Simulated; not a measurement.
# AlH4+ (singlet): correlated methods under varied settings at distance Al1–H5 = 1.882 Å

Aim: run AlH4+ (singlet) at one geometry under a spread of methods and options, and see what each costs and gives.

Program: an electronic-structure code, Gaussian basis. Level of theory: the settings change from run to run. These are calculated values, not measurements.

47 further runs of the same task are left out: 33 for a known fault of the program, 9 that didn't finish, 5 set aside as unsound or not needed.

## Step 1: What is computed

The geometry derives from a PBE0/def2-TZVP stationary point (not a proven minimum). One bond is set to the value named and the two fragments are kept rigid.

5 atoms, charge 1, spin multiplicity 1.

Atoms are counted from 1 here; the program's logs count them from 0.

Bond lengths: Al1–H4 1.552 Å, Al1–H5 1.882 Å, H2–H3 0.770 Å. Angles: H4–Al1–H5 164.0°.

## Step 2: CCSD(T) on UHF/def2-SVP

in.yaml reads:

```yaml
crystal:
  periodic: [false, false, false]
  atoms:
    - {symbol: Al, position_ang: [0.000000, 0.010619, -0.117126]}
    - {symbol: H, position_ang: [0.000000, -0.374174, 1.923924]}
    - {symbol: H, position_ang: [0.000000, 0.395412, 1.923924]}
    - {symbol: H, position_ang: [-0.000002, 1.547554, -0.333277]}
    - {symbol: H, position_ang: [0.000002, -1.853041, -0.379228]}
basis:
  gaussian: {orbitals: def2-SVP}
total_charge: 1
magnetization: {spin_polarized: true, initial_magnetization: 0}
correlation: {method: ccsd_t, electrons: all}
accuracy: high
```

The run is started by

```bash
$ dft run in.yaml --threads 1 --pin off --events-out ev --progress --plain --max-ram 2393MiB
```

Output:

```text
Functional definition: HF
  name "HF"
  cite "Fock, Z. Phys. 61, 126 (1930) doi:10.1007/BF01340294"
  parent pbe
  exchange = exact_x
  correlation = 0
743 factors; integrals over basis functions are off by at most 3.8e-9 eV
mean field evaluation 1: about -6634.0592 eV, gradient 6.0e0 eV
mean field evaluation 2: about -6634.0596 eV, gradient 6.0e0 eV
mean field evaluation 4: about -6634.5150 eV, gradient 1.7e-1 eV
mean field evaluation 8: about -6634.5152 eV, gradient 3.2e-4 eV
mean field -6634.51515316 eV, -243.8139348428 hartree, gradient 9.2e-8 eV, S^2 0.000000; 0 other end points of the search recorded, 0 dependent functions left out
reference -6634.51515316 eV, -243.8139348428 hartree; 8, 8 occupied and 30, 30 virtual orbitals, 743 factors
second order -2.40824538 eV of doubles, -0.00000000 eV of singles
cycle   1  -2.88804414 eV  change   -4.8e-1 eV  update   5.6e-2
cycle   2  -3.10958381 eV  change   -2.2e-1 eV  update   2.3e-2
cycle   3  -3.11647547 eV  change   -6.9e-3 eV  update   6.0e-3
cycle   4  -3.11720338 eV  change   -7.3e-4 eV  update   2.0e-3
cycle   5  -3.11711055 eV  change    9.3e-5 eV  update   7.6e-4
cycle   6  -3.11700190 eV  change    1.1e-4 eV  update   2.1e-4
cycle   7  -3.11708773 eV  change   -8.6e-5 eV  update   5.4e-5
cycle   8  -3.11710517 eV  change   -1.7e-5 eV  update   1.6e-5
cycle   9  -3.11709980 eV  change    5.4e-6 eV  update   4.6e-6
cycle  10  -3.11710091 eV  change   -1.1e-6 eV  update   1.3e-6
cycle  11  -3.11710078 eV  change    1.4e-7 eV  update   4.0e-7
cycle  12  -3.11710080 eV  change   -2.2e-8 eV  update   9.0e-8
cycle  13  -3.11710072 eV  change    7.8e-8 eV  update   3.5e-8
cycle  14  -3.11710066 eV  change    5.8e-8 eV  update   2.2e-8
cycle  15  -3.11710065 eV  change    9.0e-9 eV  update   1.9e-8
cycle  16  -3.11710070 eV  change   -5.1e-8 eV  update   5.5e-8
cycle  17  -3.11710073 eV  change   -2.6e-8 eV  update   1.7e-8
cycle  18  -3.11710074 eV  change   -9.4e-9 eV  update   4.6e-9
cycle  19  -3.11710074 eV  change   -2.6e-9 eV  update   1.5e-9
cycle  20  -3.11710074 eV  change   1.4e-10 eV  update  5.0e-10
perturbative correction -0.03773179 eV, -0.0013866177 hartree
Total energy: -6637.66998569 eV, -243.9298728000 hartree
```

It took 1.7 s on 1 thread of Arm Neoverse V2, shared host.

From the report: ⟨S²⟩ of the determinant 0.000 (pure singlet: 0.00); correlation -3.1548 eV; T1 0.008; largest double amplitude 0.10.

## Step 3: BCCD(T) on UHF/def2-SVPD

in.yaml, as its differences from that of step 2:

```diff
@@ -9,6 +9,5 @@
 basis:
-  gaussian: {orbitals: def2-SVP}
+  gaussian: {orbitals: def2-SVPD}
 total_charge: 1
 magnetization: {spin_polarized: true, initial_magnetization: 0}
-correlation: {method: ccsd_t, electrons: all}
-accuracy: high
+correlation: {method: bccd_t, electrons: outside_noble_gas, diis_vectors: 1}
```

Launched as before.

Output:

```text
Functional definition: HF
  name "HF"
  cite "Fock, Z. Phys. 61, 126 (1930) doi:10.1007/BF01340294"
  parent pbe
  exchange = exact_x
  correlation = 0
530 factors; integrals over basis functions are off by at most 1.1e-3 eV
mean field evaluation 1: about -6634.1347 eV, gradient 6.0e0 eV
mean field evaluation 2: about -6634.1347 eV, gradient 6.0e0 eV
mean field evaluation 4: about -6634.6153 eV, gradient 1.8e-1 eV
mean field evaluation 8: about -6634.6158 eV, gradient 3.4e-4 eV
mean field -6634.61579721 eV, -243.8176334434 hartree, gradient 3.0e-6 eV, S^2 0.000000; 0 other end points of the search recorded, 0 dependent functions left out
5 core orbitals not correlated: weight in the atoms' cores, before any rotation towards them, 1.000 or more for the frozen orbitals, at most 0.000 for the correlated occupied ones
reference -6634.61579721 eV, -243.8176334434 hartree; 3, 3 occupied and 48, 48 virtual orbitals, 530 factors
second order -2.28661915 eV of doubles, -0.00000000 eV of singles
cycle   1  -2.79455944 eV  change   -5.1e-1 eV  update   5.7e-2
cycle   2  -3.01789889 eV  change   -2.2e-1 eV  update   2.3e-2
cycle   3  -3.02616928 eV  change   -8.3e-3 eV  update   5.7e-3
cycle   4  -3.02593765 eV  change    2.3e-4 eV  update   2.5e-3
cycle   5  -3.02419645 eV  change    1.7e-3 eV  update   8.7e-4
cycle   6  -3.02345258 eV  change    7.4e-4 eV  update   3.5e-4
cycle   7  -3.02314175 eV  change    3.1e-4 eV  update   1.4e-4
cycle   8  -3.02310423 eV  change    3.8e-5 eV  update   5.2e-5
cycle   9  -3.02308229 eV  change    2.2e-5 eV  update   2.2e-5
cycle  10  -3.02307567 eV  change    6.6e-6 eV  update   1.0e-5
cycle  11  -3.02307058 eV  change    5.1e-6 eV  update   4.9e-6
perturbative correction -0.03452169 eV, -0.0012686487 hartree
Total energy: -6637.67338948 eV, -243.9299978868 hartree
```

Run time: 0.96 s. Hardware: 1 thread of Arm Neoverse V2, shared host.

From the report: ⟨S²⟩ of the determinant 0.000 (pure singlet: 0.00); correlation -3.0576 eV; largest double amplitude 0.10.

## Step 4: CISDT/6-31G

in.yaml, as its differences from that of step 3:

```diff
@@ -9,5 +9,4 @@
 basis:
-  gaussian: {orbitals: def2-SVPD}
+  gaussian: {orbitals: 6-31G}
 total_charge: 1
-magnetization: {spin_polarized: true, initial_magnetization: 0}
-correlation: {method: bccd_t, electrons: outside_noble_gas, diis_vectors: 1}
+correlation: {active_space: {ras: {orbitals: [3, 0, 13], electrons: 6, max_holes: 3, max_particles: 3}, fixed_orbitals: true}}
```

The command is unchanged.

Output:

```text
Functional definition: HF
  name "HF"
  cite "Fock, Z. Phys. 61, 126 (1930) doi:10.1007/BF01340294"
  parent pbe
  exchange = exact_x
  correlation = 0
266 factors; integrals over basis functions are off by at most 1.1e-3 eV
mean field evaluation 1: about -6635.1037 eV, gradient 7.4e0 eV
mean field evaluation 2: about -6635.1020 eV, gradient 7.4e0 eV
mean field evaluation 4: about -6635.4529 eV, gradient 1.8e-1 eV
mean field evaluation 8: about -6635.4529 eV, gradient 2.3e-4 eV
mean field -6635.45294206 eV, -243.8483979490 hartree, gradient 1.0e-6 eV, S^2 0.000000; 0 other end points of the search recorded, 0 dependent functions left out
reference -6635.45294206 eV, -243.8483979490 hartree; 8, 8 occupied and 13, 13 virtual orbitals, 266 factors
state -6637.46193697 eV, -243.9222271503 hartree
Total energy: -6637.46193697 eV, -243.9222271503 hartree
```

Run time: 0.3 s. Hardware: 1 thread of Arm Neoverse V2, shared host.

From the report: 13,760 determinants.

## Step 5: CCSDT(Q)/B on RHF/def2-SVP

in.yaml, as its differences from that of step 4:

```diff
@@ -9,4 +9,6 @@
 basis:
-  gaussian: {orbitals: 6-31G}
+  gaussian: {orbitals: def2-SVP}
 total_charge: 1
-correlation: {active_space: {ras: {orbitals: [3, 0, 13], electrons: 6, max_holes: 3, max_particles: 3}, fixed_orbitals: true}}
+magnetization: {spin_polarized: false}
+correlation: {method: ccsdt_q_b, electrons: valence}
+scf: {lower_state_search: full}
```

Same command.

Output:

```text
Functional definition: HF
  name "HF"
  cite "Fock, Z. Phys. 61, 126 (1930) doi:10.1007/BF01340294"
  parent pbe
  exchange = exact_x
  correlation = 0
631 factors; integrals over basis functions are off by at most 2.0e-7 eV
mean field evaluation 1: about -6634.0587 eV, gradient 8.4e0 eV
mean field evaluation 2: about -6634.0594 eV, gradient 8.4e0 eV
mean field evaluation 4: about -6634.5151 eV, gradient 2.4e-1 eV
mean field evaluation 8: about -6634.5152 eV, gradient 1.8e-5 eV
mean field -6634.51515313 eV, -243.8139348418 hartree, gradient 2.2e-6 eV, S^2 0.000000; 0 other end points of the search recorded, 0 dependent functions left out
5 core orbitals not correlated: weight in the atoms' cores, before any rotation towards them, 1.000 or more for the frozen orbitals, at most 0.000 for the correlated occupied ones
reference -6634.51515313 eV, -243.8139348418 hartree; 3, 3 occupied and 30, 30 virtual orbitals, 631 factors
second order -2.19396719 eV of doubles, -0.00000000 eV of singles
cycle   1  -2.67827538 eV  change   -4.8e-1 eV  update   5.8e-2
cycle   2  -2.93098336 eV  change   -2.5e-1 eV  update   2.5e-2
cycle   3  -2.94269514 eV  change   -1.2e-2 eV  update   7.7e-3
cycle   4  -2.94585000 eV  change   -3.2e-3 eV  update   3.3e-3
cycle   5  -2.94601122 eV  change   -1.6e-4 eV  update   1.2e-3
cycle   6  -2.94596131 eV  change    5.0e-5 eV  update   4.1e-4
cycle   7  -2.94611865 eV  change   -1.6e-4 eV  update   1.3e-4
cycle   8  -2.94615823 eV  change   -4.0e-5 eV  update   4.2e-5
cycle   9  -2.94614382 eV  change    1.4e-5 eV  update   1.4e-5
cycle  10  -2.94614120 eV  change    2.6e-6 eV  update   4.8e-6
cycle  11  -2.94614084 eV  change    3.6e-7 eV  update   1.6e-6
cycle  12  -2.94614096 eV  change   -1.2e-7 eV  update   4.2e-7
perturbative correction -0.00093455 eV, -0.0000343440 hartree
Total energy: -6637.46222864 eV, -243.9222378692 hartree
```

It took 1.1 s on 1 thread of Arm Neoverse V2, shared host.

From the report: correlation -2.9471 eV; T1 0.013; largest double amplitude 0.11.

## Step 6: CCSDT(Q) on UHF/6-31G*

in.yaml, as its differences from that of step 5:

```diff
@@ -9,6 +9,6 @@
 basis:
-  gaussian: {orbitals: def2-SVP}
+  gaussian: {orbitals: "6-31G*"}
 total_charge: 1
-magnetization: {spin_polarized: false}
-correlation: {method: ccsdt_q_b, electrons: valence}
-scf: {lower_state_search: full}
+magnetization: {spin_polarized: true, initial_magnetization: 0}
+correlation: {method: ccsdt_q, electrons: all, diis_vectors: 1}
+scf: {lower_state_search: off}
```

The command is unchanged.

Output:

```text
Functional definition: HF
  name "HF"
  cite "Fock, Z. Phys. 61, 126 (1930) doi:10.1007/BF01340294"
  parent pbe
  exchange = exact_x
  correlation = 0
these checks for a lower state are left out or cut short: stability, starts, cluster_reference, orbital_swaps, neighbouring_geometries, increment
510 factors; integrals over basis functions are off by at most 2.3e-7 eV
mean field evaluation 1: about -6635.5988 eV, gradient 5.6e0 eV
mean field evaluation 2: about -6635.5994 eV, gradient 5.6e0 eV
mean field evaluation 4: about -6636.0102 eV, gradient 1.7e-1 eV
mean field evaluation 8: about -6636.0105 eV, gradient 1.9e-5 eV
mean field -6636.01053412 eV, -243.8688890795 hartree, gradient 2.0e-6 eV, S^2 0.000000; 0 other end points of the search recorded, 0 dependent functions left out
reference -6636.01053412 eV, -243.8688890795 hartree; 8, 8 occupied and 19, 19 virtual orbitals, 510 factors
second order -1.86147516 eV of doubles, -0.00000000 eV of singles
cycle   1  -2.28507525 eV  change   -4.2e-1 eV  update   6.0e-2
cycle   2  -2.54778811 eV  change   -2.6e-1 eV  update   2.8e-2
cycle   3  -2.55985724 eV  change   -1.2e-2 eV  update   8.2e-3
cycle   4  -2.56615334 eV  change   -6.3e-3 eV  update   4.1e-3
cycle   5  -2.56413648 eV  change    2.0e-3 eV  update   1.6e-3
cycle   6  -2.56397556 eV  change    1.6e-4 eV  update   6.8e-4
cycle   7  -2.56323764 eV  change    7.4e-4 eV  update   3.0e-4
cycle   8  -2.56323399 eV  change    3.6e-6 eV  update   1.2e-4
cycle   9  -2.56312953 eV  change    1.0e-4 eV  update   5.2e-5
cycle  10  -2.56312551 eV  change    4.0e-6 eV  update   2.6e-5
cycle  11  -2.56310469 eV  change    2.1e-5 eV  update   1.4e-5
cycle  12  -2.56310551 eV  change   -8.2e-7 eV  update   7.0e-6
cycle  13  -2.56310321 eV  change    2.3e-6 eV  update   3.5e-6
cycle  14  -2.56310465 eV  change   -1.4e-6 eV  update   1.9e-6
cycle  15  -2.56310483 eV  change   -1.8e-7 eV  update   1.1e-6
perturbative correction -0.00104344 eV, -0.0000383458 hartree
Total energy: -6638.57468239 eV, -243.9631197903 hartree
Checks for a lower state left out: stability, starts, cluster_reference, orbital_swaps, neighbouring_geometries, increment
```

Run time: 8.5 s. Hardware: 1 thread of Arm Neoverse V2, shared host; peak memory 0.26 GiB.

From the report: ⟨S²⟩ of the determinant 0.000 (pure singlet: 0.00); correlation -2.5641 eV; T1 0.009; largest double amplitude 0.11.

## Step 7: All runs side by side

```tsv
level	correlated	functions	energy (eV)	time
CCSD(T) on UHF/def2-SVP	all	38	-6637.6700	1.7 s
BCCD(T) on UHF/def2-SVPD	outside noble gas	56	-6637.6734	0.96 s
CISDT/6-31G	outside noble gas	21	-6637.4619	0.3 s
CCSDT(Q)/B on RHF/def2-SVP	valence	38	-6637.4622	1.1 s
CCSDT(Q) on UHF/6-31G*	all	27	-6638.5747	8.5 s
```

## Step 8: Summary of results

| quantity | value |
| --- | --- |
| runs | 5 |
| quickest | CISDT/6-31G, 0.3 s |
| slowest | CCSDT(Q) on UHF/6-31G*, 8.5 s |

In words: Total energies in different bases, with other cores or another treatment of relativity can't be set against each other. CCSDT(Q) on UHF/6-31G* took 28 times as long as CISDT/6-31G; the jobs differ in more than the method.
